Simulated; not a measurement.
# BH2− (triplet): one geometry, many settings at distance B1–H2 = 1.664 Å

Aim: run BH2− (triplet) at one geometry under a spread of methods and options, and see what each costs and gives.

The runs use an electronic-structure code, Gaussian basis; the settings change from run to run.

16 further runs of the same task are left out: 3 for a known fault of the program, 13 that didn't finish.

## Step 1: The system

The geometry derives from a PBE0/def2-TZVPD stationary point (not a proven minimum). One bond is set to the value named and the two fragments are kept rigid.

3 atoms, charge -1, spin multiplicity 3.

Atoms are counted from 1 here; the program's logs count them from 0.

Bond lengths: B1–H3 1.209 Å.

Geometry (Å):

```csv
atom,x (Å),y (Å),z (Å)
B1,0.0000,-0.0973,0.0323
H2,0.0000,0.6198,-1.4693
H3,0.0000,0.4238,1.1233
```

## Step 2: CCSD(T) on UHF/pcseg-2

Input file in.yaml:

```yaml
crystal:
  periodic: [false, false, false]
  atoms:
    - {symbol: B, position_ang: [0.000000, -0.097298, 0.032255]}
    - {symbol: H, position_ang: [0.000000, 0.619822, -1.469289]}
    - {symbol: H, position_ang: [0.000000, 0.423786, 1.123328]}
basis:
  gaussian: {orbitals: pcseg-2}
total_charge: -1
magnetization: {spin_polarized: true, initial_magnetization: 2}
correlation: {method: ccsd_t, electrons: valence, diis_vectors: 12}
scf: {omitted_lower_state_checks: [cluster_reference]}
```

Started as:

```console
> dft run in.yaml --threads 1 --pin off --events-out ev --progress --plain --max-ram 2393MiB
```

The program printed (excerpt; [...] marks lines left out):

```text
Functional definition: HF
  name "HF"
  cite "Fock, Z. Phys. 61, 126 (1930) doi:10.1007/BF01340294"
  parent pbe
[...]
330 factors; integrals over basis functions are off by at most 1.1e-3 eV
[...]
mean field -699.30329924 eV, -25.6989222421 hartree, gradient 2.5e-6 eV, S^2 2.016917; 0 other end points of the search recorded, 0 dependent functions left out
1 core orbitals not correlated: weight in the atoms' cores, before any rotation towards them, 1.000 or more for the frozen orbitals, at most 0.000 for the correlated occupied ones
reference -699.30329924 eV, -25.6989222421 hartree; 4, 2 occupied and 53, 55 virtual orbitals, 330 factors
second order -2.62032127 eV of doubles, -0.00000000 eV of singles
cycle   1  -2.99479425 eV  change   -3.7e-1 eV  update   5.6e-2
[...]
cycle  11  -3.18720148 eV  change    2.4e-6 eV  update   6.5e-6
perturbative correction -0.10043497 eV, -0.0036909171 hartree
Total energy: -702.59093569 eV, -25.8197406534 hartree
Checks for a lower state left out: cluster_reference
```

Run time: 0.84 s. Hardware: 1 thread of Arm Neoverse V2, shared host.

From the report: ⟨S²⟩ of the determinant 2.017 (pure triplet: 2.00); correlation -3.2876 eV; T1 0.020; largest double amplitude 0.06.

## Step 3: MRCISD+Q(relaxed)(8,5)/6-31++G**

Input file in.yaml:

```yaml
crystal:
  periodic: [false, false, false]
  atoms:
    - {symbol: B, position_ang: [0.000000, -0.097298, 0.032255]}
    - {symbol: H, position_ang: [0.000000, 0.619822, -1.469289]}
    - {symbol: H, position_ang: [0.000000, 0.423786, 1.123328]}
basis:
  gaussian: {orbitals: "6-31++G**", fitting: {mean_field: def2-universal-jkfit}}
total_charge: -1
magnetization: {spin_polarized: false, initial_magnetization: 2}
hamiltonian: {pseudopotentials: {relativity: scalar}}
correlation: {method: fic_mrcisd_q_relaxed, electrons: all, active_space: {window: {electrons: 8, orbitals: 5}}}
```

Same command.

The program printed (excerpt; [...] marks lines left out):

```text
Functional definition: HF
  name "HF"
  cite "Fock, Z. Phys. 61, 126 (1930) doi:10.1007/BF01340294"
  parent pbe
[...]
111 factors; integrals over basis functions are off by at most 4.2e-1 eV
[...]
mean field -699.30198726 eV, -25.6988740279 hartree, gradient 2.9e-6 eV, S^2 2.000000; 0 other end points of the search recorded, 0 dependent functions left out
reference -699.30198726 eV, -25.6988740279 hartree; 5, 3 occupied and 26, 28 virtual orbitals, 111 factors
state -699.30198726 eV, -25.6988740279 hartree
contracted CI cycle   1: correlation 0.00000000 eV, 0.0000000000 hartree, residual 1.47e1 eV
contracted CI cycle   2: correlation -2.61792432 eV, -0.0962069443 hartree, residual 2.66e0 eV
contracted CI cycle   3: correlation -2.75779481 eV, -0.1013470899 hartree, residual 1.02e0 eV
contracted CI cycle   4: correlation -2.77891542 eV, -0.1021232582 hartree, residual 3.76e-1 eV
contracted CI cycle   5: correlation -2.78182763 eV, -0.1022302797 hartree, residual 1.28e-1 eV
contracted CI cycle   6: correlation -2.78218618 eV, -0.1022434562 hartree, residual 4.78e-2 eV
contracted CI cycle   7: correlation -2.78223986 eV, -0.1022454288 hartree, residual 1.77e-2 eV
contracted CI cycle   8: correlation -2.78224692 eV, -0.1022456886 hartree, residual 6.25e-3 eV
contracted CI cycle   9: correlation -2.78224774 eV, -0.1022457187 hartree, residual 2.02e-3 eV
contracted CI cycle  10: correlation -2.78224783 eV, -0.1022457221 hartree, residual 6.53e-4 eV
state -699.30198726 eV, -25.6988740279 hartree; corrected -702.27677944 eV, -25.8081956241 hartree
Total energy: -702.27677944 eV, -25.8081956241 hartree
Relativity: scalar
```

Wall time 0.36 s (1 thread of Arm Neoverse V2, shared host).

From the report: 8 determinants; active occupations 2.00, 2.00, 2.00, 1.00, 1.00.

## Step 4: NEVPT4(SD)(2,8)/6-31++G**

Input file in.yaml:

```yaml
crystal:
  periodic: [false, false, false]
  atoms:
    - {symbol: B, position_ang: [0.000000, -0.097298, 0.032255]}
    - {symbol: H, position_ang: [0.000000, 0.619822, -1.469289]}
    - {symbol: H, position_ang: [0.000000, 0.423786, 1.123328]}
basis:
  gaussian: {orbitals: "6-31++G**"}
total_charge: -1
magnetization: {spin_polarized: false, initial_magnetization: 2}
correlation: {method: fic_nevpt4_sd, electrons: outside_noble_gas, active_space: {window: {electrons: 2, orbitals: 8}}}
```

Same command.

The program printed:

```text
Functional definition: HF
  name "HF"
  cite "Fock, Z. Phys. 61, 126 (1930) doi:10.1007/BF01340294"
  parent pbe
  exchange = exact_x
  correlation = 0
280 factors; integrals over basis functions are off by at most 1.2e-3 eV
mean field evaluation 1: about -696.1809 eV, gradient 1.5e1 eV
mean field evaluation 2: about -696.1881 eV, gradient 1.5e1 eV
mean field evaluation 4: about -698.9867 eV, gradient 2.5e0 eV
mean field evaluation 8: about -699.1259 eV, gradient 2.8e-1 eV
mean field -699.12742408 eV, -25.6924589494 hartree, gradient 2.2e-6 eV, S^2 2.000000; 0 other end points of the search recorded, 0 dependent functions left out
reference -699.12742408 eV, -25.6924589494 hartree; 5, 3 occupied and 26, 28 virtual orbitals, 280 factors
state -699.30269214 eV, -25.6988999319 hartree
state -699.30269214 eV, -25.6988999319 hartree; corrected -701.77548496 eV, -25.7897733917 hartree
Total energy: -701.77548496 eV, -25.7897733917 hartree
```

It took 1.7 s on 1 thread of Arm Neoverse V2, shared host.

From the report: 32 determinants; active occupations 0.99, 0.99, 0.01, 0.01, 0.00, 0.00, 0.00, 0.00.

## Step 5: BCCD/cc-pVDZ

Input file in.yaml:

```yaml
crystal:
  periodic: [false, false, false]
  atoms:
    - {symbol: B, position_ang: [0.000000, -0.097298, 0.032255]}
    - {symbol: H, position_ang: [0.000000, 0.619822, -1.469289]}
    - {symbol: H, position_ang: [0.000000, 0.423786, 1.123328]}
basis:
  gaussian: {orbitals: cc-pVDZ}
total_charge: -1
magnetization: {spin_polarized: true, initial_magnetization: 2}
hamiltonian: {xc: {name: r2SCAN}}
correlation: {method: bccd, electrons: valence}
accuracy: high
```

Launched as before.

The program printed (excerpt; [...] marks lines left out):

```text
Functional definition: r2SCAN
  name "r2SCAN"
  cite "Furness, Kaplan, Ning, Perdew & Sun, J. Phys. Chem. Lett. 11, 8208 (2020) doi:10.1021/acs.jpclett.0c02405"
  cite "Furness, Kaplan, Ning, Perdew & Sun, J. Phys. Chem. Lett. 11, 9248 (2020) doi:10.1021/acs.jpclett.0c03077"
  parent r2scan
[...]
458 factors; integrals over basis functions are off by at most 2.8e-9 eV
[...]
mean field -703.99994411 eV, -25.8715207579 hartree, gradient 2.1e-8 eV, S^2 2.010066; 0 other end points of the search recorded, 0 dependent functions left out
1 core orbitals not correlated: weight in the atoms' cores, before any rotation towards them, 1.000 or more for the frozen orbitals, at most 0.000 for the correlated occupied ones
reference -698.85350804 eV, -25.6823927206 hartree; 4, 2 occupied and 19, 21 virtual orbitals, 458 factors
second order -2.25579355 eV of doubles, -0.06413779 eV of singles
cycle   1  -2.70707853 eV  change   -3.9e-1 eV  update   5.1e-2
[...]
cycle  24  -2.86914600 eV  change   1.5e-11 eV  update  3.5e-10
Total energy: -701.72265404 eV, -25.7878318912 hartree
```

Run time: 2.1 s. Hardware: 1 thread of Arm Neoverse V2, shared host.

From the report: ⟨S²⟩ of the determinant 2.010 (pure triplet: 2.00); correlation -2.8691 eV; largest double amplitude 0.06.

## Step 6: CCSDT on ROHF/def2-SVPD

Input file in.yaml:

```yaml
crystal:
  periodic: [false, false, false]
  atoms:
    - {symbol: B, position_ang: [0.000000, -0.097298, 0.032255]}
    - {symbol: H, position_ang: [0.000000, 0.619822, -1.469289]}
    - {symbol: H, position_ang: [0.000000, 0.423786, 1.123328]}
basis:
  gaussian: {orbitals: def2-SVPD}
total_charge: -1
magnetization: {spin_polarized: false, initial_magnetization: 2}
correlation: {method: ccsdt, electrons: valence}
accuracy: high
```

Launched as before.

The program printed (excerpt; [...] marks lines left out):

```text
Functional definition: HF
  name "HF"
  cite "Fock, Z. Phys. 61, 126 (1930) doi:10.1007/BF01340294"
  parent pbe
[...]
689 factors; integrals over basis functions are off by at most 2.7e-9 eV
[...]
mean field -698.40053826 eV, -25.6657463881 hartree, gradient 7.2e-8 eV, S^2 2.000000; 5 other end points of the search recorded, 0 dependent functions left out
determinant -698.40053826 eV, -25.6657463881 hartree, with singles and doubles -701.40968214 eV, -25.7763303860 hartree
determinant -696.47818573 eV, -25.5951012356 hartree, with singles and doubles -699.33871328 eV, -25.7002236842 hartree
determinant -695.07196914 eV, -25.5434237291 hartree, with singles and doubles -698.12973460 eV, -25.6557945371 hartree
determinant -694.92944801 eV, -25.5381861742 hartree, with singles and doubles -698.12839374 eV, -25.6557452614 hartree
1 core orbitals not correlated: weight in the atoms' cores, before any rotation towards them, 1.000 or more for the frozen orbitals, at most 0.000 for the correlated occupied ones
reference -698.40053826 eV, -25.6657463881 hartree; 4, 2 occupied and 31, 33 virtual orbitals, 689 factors
second order -2.32927509 eV of doubles, -0.04079208 eV of singles
cycle   1  -2.80597273 eV  change   -4.4e-1 eV  update   6.2e-2
[...]
cycle  28  -3.10432129 eV  change   4.9e-10 eV  update  5.9e-10
Total energy: -701.50485955 eV, -25.7798280914 hartree
```

Run time: 5.5 s. Hardware: 1 thread of Arm Neoverse V2, shared host.

From the report: correlation -3.1043 eV; T1 0.027; largest double amplitude 0.05.

## Step 7: All runs side by side

Where basis and cores are those of an earlier FCI/6-31++G** run (-701.9938 eV), and the state is the same kind, the miss against it is given.

```csv
level,correlated,functions,energy (eV),from FCI (meV),time
CCSD(T) on UHF/pcseg-2,valence,58,-702.5909,,0.84 s
"MRCISD+Q(relaxed)(8,5)/6-31++G** (relativity set)",all,31,-702.2768,,0.36 s
"NEVPT4(SD)(2,8)/6-31++G**",outside noble gas,31,-701.7755,218.3,1.7 s
BCCD/cc-pVDZ (on r2SCAN orbitals),valence,24,-701.7227,,2.1 s
CCSDT on ROHF/def2-SVPD,valence,36,-701.5049,,5.5 s
```

## Step 8: Outcome

| quantity | value |
| --- | --- |
| runs | 5 |
| quickest | MRCISD+Q(relaxed)(8,5)/6-31++G** (relativity set), 0.36 s |
| slowest | CCSDT on ROHF/def2-SVPD, 5.5 s |

What this shows: Total energies in different bases, with other cores or another treatment of relativity can't be set against each other. CCSDT on ROHF/def2-SVPD took 15 times as long as MRCISD+Q(relaxed)(8,5)/6-31++G** (relativity set); the jobs differ in more than the method.
